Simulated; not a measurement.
# C2HFO: a spread of methods and bases, part 2 of 2

Gaussian basis; the settings change from run to run.

## (7) wB97/6-31G*

This run has relativity set to scalar.

Contents of in.yaml:

```yaml
crystal:
  periodic: [false, false, false]
  atoms:
    - {symbol: F, position_ang: [-0.427730, -0.677786, 1.421714]}
    - {symbol: C, position_ang: [-0.159175, -0.388654, 0.167180]}
    - {symbol: C, position_ang: [-0.179499, 0.892079, -0.387670]}
    - {symbol: O, position_ang: [-0.005279, -1.210173, -0.702146]}
    - {symbol: H, position_ang: [0.821584, 1.310934, -0.540578]}
basis:
  gaussian: {orbitals: "6-31G*"}
hamiltonian: {xc: {name: wB97}, pseudopotentials: {relativity: scalar}}
output: {forces: true}
```

Started as:

```sh
> dft run in.yaml --threads 2 --pin off --events-out ev --progress --plain --max-ram 4352MiB
```

What it wrote:

```text
Functional definition: wB97
  name "wB97"
  cite "Chai & Head-Gordon, J. Chem. Phys. 128, 084106 (2008) doi:10.1063/1.2834918"
  cite "Becke, J. Chem. Phys. 107, 8554 (1997) doi:10.1063/1.475007"
  parameter omega = 0.4/bohr
  parameter cx1 = 1.13116
  parameter cx2 = -2.74915
  parameter cx3 = 12.0900
  parameter cx4 = -5.71642
  parameter css1 = -2.55352
  parameter css2 = 11.8926
  parameter css3 = -26.9452
  parameter css4 = 17.0927
  parameter cos1 = 3.99051
  parameter cos2 = -17.0066
  parameter cos3 = 1.07292
  parameter cos4 = 8.88211
  # The coefficients of nought are those of the uniform gas.
  exchange = spin_sum(e_x_unif_sr(omega)*poly(b97_u_x, 1, cx1, cx2, cx3, cx4)) + exact_x_lr(omega)
  correlation = spin_sum(e_c_pw_same_spin*poly(b97_u_same, 1, css1, css2, css3, css4))
      + integral(e_c_pw_opposite_spin*poly(b97_u_opposite, 1, cos1, cos2, cos3, cos4))
629 factors; their error is unknown
202 factors; integrals over basis functions are off by at most 1.3e-5 eV
mean field evaluation 1: about -6849.5200 eV, gradient 4.3e1 eV
mean field evaluation 2: about -6846.0176 eV, gradient 6.4e1 eV
mean field evaluation 4: about -6852.9028 eV, gradient 2.7e0 eV
mean field evaluation 8: about -6852.9235 eV, gradient 1.3e-1 eV
mean field evaluation 16: about -6852.8716 eV, gradient 2.9e-3 eV
mean field -6852.87161919 eV, -251.8383869621 hartree, gradient 4.5e-5 eV, S^2 0.000000; 0 other end points of the search recorded, 0 dependent functions left out
the calculation of the forces begins
reference -6852.87161533 eV, -251.8383868200 hartree; 15, 15 occupied and 47, 47 virtual orbitals, 629 factors
Total energy: -6852.87161533 eV, -251.8383868200 hartree
Relativity: scalar
Atom 0 at    -0.427730    -0.677786     1.421714 Å, force    -0.109589    -0.070745     0.618793 eV/Å
Atom 1 at    -0.159175    -0.388654     0.167180 Å, force     0.041383    -0.410738     0.007456 eV/Å
Atom 2 at    -0.179499     0.892079    -0.387670 Å, force    -0.118585     0.776578    -0.277494 eV/Å
Atom 3 at    -0.005279    -1.210173    -0.702146 Å, force     0.088484    -0.314929    -0.343957 eV/Å
Atom 4 at     0.821584     1.310934    -0.540578 Å, force     0.098307     0.019835    -0.004798 eV/Å
Dipole moment:     0.296557     0.296033     0.225319 e Å
```

Wall time 1.9 s (2 threads of Arm Neoverse V1, shared host).

Largest force 0.833 eV/Å, dipole 2.29 D.

## (8) PBE0/ANO-RCC-VTZP

Set apart from the defaults: atoms shaken by 0.03 Å, the search for lower states set to light.

Contents of in.yaml:

```yaml
crystal:
  periodic: [false, false, false]
  atoms:
    - {symbol: F, position_ang: [-0.368726, -0.654309, 1.408409]}
    - {symbol: C, position_ang: [-0.158647, -0.402975, 0.091838]}
    - {symbol: C, position_ang: [-0.172885, 0.862602, -0.369030]}
    - {symbol: O, position_ang: [0.008061, -1.227248, -0.693043]}
    - {symbol: H, position_ang: [0.836541, 1.317436, -0.584402]}
basis:
  gaussian: {orbitals: ANO-RCC-VTZP}
hamiltonian: {xc: {name: PBE0}}
scf: {lower_state_search: light}
output: {forces: true}
```

Same command.

What it wrote:

```text
Functional definition: PBE0
  name "PBE0"
  cite "Adamo & Barone, J. Chem. Phys. 110, 6158 (1999) doi:10.1063/1.478522"
  cite "Perdew, Burke & Ernzerhof, Phys. Rev. Lett. 77, 3865 (1996) doi:10.1103/PhysRevLett.77.3865"
  parent pbe
  parameter a = 0.25
  parameter kappa = 0.804
  parameter beta = 0.06672455060314922
  exchange = (1 - a)*pbe_x(kappa = kappa, mu = beta*pi^2/3) + a*exact_x
  correlation = pbe_c(beta = beta)
922 factors; their error is unknown
mean field evaluation 1: about -6847.0415 eV, gradient 4.4e1 eV
mean field evaluation 2: about -6833.4988 eV, gradient 9.4e1 eV
mean field evaluation 4: about -6850.2736 eV, gradient 3.5e0 eV
mean field evaluation 8: about -6850.2931 eV, gradient 1.7e-1 eV
mean field evaluation 16: about -6850.3025 eV, gradient 2.9e-4 eV
mean field -6850.30254731 eV, -251.7439753118 hartree, gradient 5.9e-5 eV, S^2 0.000000; 0 other end points of the search recorded, 0 dependent functions left out
the calculation of the forces begins
reference -6850.30258653 eV, -251.7439767530 hartree; 15, 15 occupied and 119, 119 virtual orbitals, 922 factors
Total energy: -6850.30258653 eV, -251.7439767530 hartree
Relativity: scalar
Atom 0 at    -0.368726    -0.654309     1.408409 Å, force    -0.074124     0.117725    -0.585730 eV/Å
Atom 1 at    -0.158647    -0.402975     0.091838 Å, force    -0.027586     1.191983     5.039407 eV/Å
Atom 2 at    -0.172885     0.862602    -0.369030 Å, force     0.695484     2.763673    -1.326758 eV/Å
Atom 3 at     0.008061    -1.227248    -0.693043 Å, force     0.380431    -3.653764    -3.514904 eV/Å
Atom 4 at     0.836541     1.317436    -0.584402 Å, force    -0.974205    -0.419618     0.387986 eV/Å
Dipole moment:     0.284376     0.310741     0.054542 e Å
```

Run time: 3.4 s. Hardware: 2 threads of Arm Neoverse V1, shared host; peak memory 0.28 GiB.

Largest force 5.179 eV/Å, dipole 2.04 D.

## (9) wB97M-V/aug-cc-pVDZ

Options: charge +1, multiplicity 2.

Contents of in.yaml:

```yaml
crystal:
  periodic: [false, false, false]
  atoms:
    - {symbol: F, position_ang: [-0.427730, -0.677786, 1.421714]}
    - {symbol: C, position_ang: [-0.159175, -0.388654, 0.167180]}
    - {symbol: C, position_ang: [-0.179499, 0.892079, -0.387670]}
    - {symbol: O, position_ang: [-0.005279, -1.210173, -0.702146]}
    - {symbol: H, position_ang: [0.821584, 1.310934, -0.540578]}
basis:
  gaussian: {orbitals: aug-cc-pVDZ}
total_charge: 1
magnetization: {spin_polarized: true, initial_magnetization: 1}
hamiltonian: {xc: {name: wB97M-V}}
```

Same command.

What it wrote:

```text
Functional definition: wB97M-V
  name "wB97M-V"
  cite "Mardirossian & Head-Gordon, J. Chem. Phys. 144, 214110 (2016) doi:10.1063/1.4952647"
  cite "Becke, J. Chem. Phys. 107, 8554 (1997) doi:10.1063/1.475007"
  cite "Vydrov & Van Voorhis, J. Chem. Phys. 133, 244103 (2010) doi:10.1063/1.3521275"
  # Of w^i u^j: cxij and so on, Table III.
  parameter omega = 0.3/bohr
  parameter cx = 0.15
  parameter cx01 = 1.007
  parameter cx10 = 0.259
  parameter css00 = 0.443
  parameter css04 = -1.437
  parameter css10 = -4.535
  parameter css20 = -3.390
  parameter css43 = 4.278
  parameter cos00 = 1.000
  parameter cos10 = 1.358
  parameter cos20 = 2.924
  parameter cos21 = -8.812
  parameter cos60 = -1.390
  parameter cos61 = 9.142
  parameter b = 6.0
  parameter c = 0.01
  gx(w, u) = 1 - cx + cx01*u + cx10*w
  gss(w, u) = css00 + css04*u^4 + css10*w + css20*w^2 + css43*w^4*u^3
  gos(w, u) = cos00 + cos10*w + (cos20 + cos21*u)*w^2 + (cos60 + cos61*u)*w^6
  exchange = spin_sum(e_x_unif_sr(omega)*gx(b97_w, b97_u_x)) + cx*exact_x_sr(omega) + exact_x_lr(omega)
  correlation = spin_sum(e_c_pw_mod_same_spin*gss(b97_w, b97_u_same))
      + integral(e_c_pw_mod_opposite_spin*gos(b97_w_opposite, b97_u_opposite)) + vv10(b, c)
867 factors; their error is unknown
378 factors; integrals over basis functions are off by at most 3.5e-6 eV
mean field evaluation 1: about -6828.4102 eV, gradient 5.0e1 eV
mean field evaluation 2: about -6781.2648 eV, gradient 1.1e2 eV
mean field evaluation 4: about -6838.0507 eV, gradient 8.8e0 eV
mean field evaluation 8: about -6838.3562 eV, gradient 1.8e-1 eV
mean field evaluation 16: about -6838.3606 eV, gradient 2.2e-2 eV
mean field evaluation 32: about -6836.5308 eV, gradient 1.3e1 eV
mean field -6838.36068674 eV, -251.3051200302 hartree, gradient 4.7e-5 eV, S^2 0.785205; 2 other end points of the search recorded, 0 dependent functions left out
reference -6838.36074216 eV, -251.3051220671 hartree; 15, 14 occupied and 86, 87 virtual orbitals, 867 factors
Total energy: -6838.36074216 eV, -251.3051220671 hartree
```

Wall time 21 s (2 threads of Arm Neoverse V1, shared host); peak memory 0.41 GiB.

⟨S²⟩ 0.785.

## (10) PBE-QIDH/STO-3G

Set apart from the defaults: atoms shaken by 0.08 Å.

Contents of in.yaml:

```yaml
crystal:
  periodic: [false, false, false]
  atoms:
    - {symbol: F, position_ang: [-0.468716, -0.639077, 1.459939]}
    - {symbol: C, position_ang: [-0.170194, -0.544381, 0.159400]}
    - {symbol: C, position_ang: [-0.153600, 0.819989, -0.513569]}
    - {symbol: O, position_ang: [0.085269, -1.314835, -0.850826]}
    - {symbol: H, position_ang: [0.740788, 1.348860, -0.607917]}
basis:
  gaussian: {orbitals: STO-3G}
hamiltonian: {xc: {name: PBE-QIDH}}
```

Same command.

What it wrote:

```text
Functional definition: PBE-QIDH
  name "PBE-QIDH"
  cite "Brémond, Sancho-García, Pérez-Jiménez & Adamo, J. Chem. Phys. 141, 031101 (2014) doi:10.1063/1.4890314"
  cite "Perdew, Burke & Ernzerhof, Phys. Rev. Lett. 77, 3865 (1996) doi:10.1103/PhysRevLett.77.3865"
  parameter a = 3^(-1/3)
  parameter c = 1/3
  exchange = (1 - a)*pbe_x + a*exact_x
  correlation = (1 - c)*pbe_c + c*(mp2_os + mp2_ss)
297 factors; integrals over basis functions are off by at most 4.0e-5 eV
mean field evaluation 1: about -6735.6420 eV, gradient 3.7e1 eV
mean field evaluation 2: about -6735.7078 eV, gradient 3.7e1 eV
mean field evaluation 4: about -6739.7514 eV, gradient 8.0e0 eV
mean field evaluation 8: about -6740.0038 eV, gradient 9.5e-2 eV
mean field evaluation 16: about -6740.0002 eV, gradient 1.7e-4 eV
mean field -6740.00023151 eV, -247.6904399716 hartree, gradient 2.3e-6 eV, S^2 0.000000; 0 other end points of the search recorded, 0 dependent functions left out; unrestricted orbitals would lower it
4 core orbitals not correlated: weight in the atoms' cores, before any rotation towards them, 1.000 or more for the frozen orbitals, at most 0.000 for the correlated occupied ones
reference -6740.00023483 eV, -247.6904400936 hartree; 11, 11 occupied and 6, 6 virtual orbitals, 297 factors
second order -6.70521942 eV of doubles, -0.00000000 eV of singles
Total energy: -6742.23530797 eV, -247.7725775165 hartree
```

It took 0.4 s on 2 threads of Arm Neoverse V1, shared host.

## (11) The runs in one table

```tsv
level	charge	multiplicity	geometry	functions	energy (eV)	time
wB97X/def2-mTZVPP	-1	2	relaxed, point charge	91	-6857.325	4.4 s
RPBE/cc-pVDZ	0	1	shaken	61	-6841.510	0.55 s
BLYP/def2-TZVPP	0	1	relaxed, point charge	138	-6852.215	6 s
B97M-V/6-31G	0	3	relaxed	38	-6845.658	2.6 s
revPBE/cc-pVDZ	1	2	relaxed	61	-6838.518	3.2 s
wB97/6-31G*	0	1	relaxed	62	-6852.872	1.9 s
PBE0/ANO-RCC-VTZP	0	1	shaken	134	-6850.303	3.4 s
wB97M-V/aug-cc-pVDZ	1	2	relaxed	101	-6838.361	21 s
PBE-QIDH/STO-3G	0	1	shaken	21	-6742.235	0.4 s
```

## (12) What came out

This closing draws on all 2 parts.

| quantity | value |
| --- | --- |
| runs | 9 |
| quickest | PBE-QIDH/STO-3G, 0.4 s |
| slowest | wB97M-V/aug-cc-pVDZ, 21 s |

What this shows: The runs differ in state or geometry as well as level, so their energies can't be set against each other. Run time spans a factor of 51, from PBE-QIDH/STO-3G to wB97M-V/aug-cc-pVDZ. The jobs differ in tasks and options as well as level. At the PBE0-D4/def2-TZVP geometry and in the same state, runs without warnings or point charges leave forces up to 0.83 eV/Å (wB97/6-31G*), against 5.2 eV/Å where the atoms were moved.
